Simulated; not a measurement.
For antifluorite Mg₂Si, PBE-D3(BJ) (plane waves, PAW) gives:

| Item | Result |
|---|---|
| lattice parameter a | 6.274 Å |
| enthalpy of formation | -0.162 eV/atom |

### Question
What does Hartree–Fock (plane waves, PAW) give for the same quantities?

### Answer

- lattice constant a: 6.441 Å (grows by 2.7 %)
- formation enthalpy: -0.364 eV/atom (moves by -0.202 eV/atom)

For comparison: formation enthalpy -0.269 eV/atom (measured, 298 K, copied from a table, unchecked, no zero-point or thermal correction; as tabulated in Wang et al. (2021), doi:10.1038/s41598-021-94550-5).

Changes are worked out from the printed values.

Unless a cell is named, each level is at its own relaxed cell (PBE-D3(BJ) 20.58, Hartree–Fock 22.27 Å³/atom).

The program's density-functional and Hartree–Fock values are scalar-relativistic unless marked +SOC, with PAW data made under PBE.

The program is an electronic-structure code.
